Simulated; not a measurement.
# Chalcopyrite AgInSe₂

Method: r²SCAN (plane waves, PAW).

Numerical settings: plane-wave cutoff 560 eV, 8×8×8 k mesh, Fermi–Dirac smearing 0.01 eV, no spin polarisation, scalar-relativistic PAW data made under PBE.

Cell: relaxed at this level.

```json
{
  "band_gap": "0.39 eV (on the SCF k mesh)",
  "lattice_constant_a": "6.153 Å",
  "c axis length": "11.866 Å",
  "bulk modulus B0": "51.1 GPa"
}
```

Measured, for comparison: band gap 1.24 eV (temperature not stated, no zero-point or thermal correction, direct or pseudo-direct at Γ; as tabulated in Ghosh et al. (2024), arXiv:2401.16805).

Note: the relaxation could not lower the start's symmetry, so the cell can be a saddle point above a distorted one; the bulk modulus is −V dP/dV from two relaxed cells at ±2 % in volume.

Spin–orbit coupling is not included.

Computed values are for the static lattice.

It cost very roughly 17 core-minutes of CPU time.
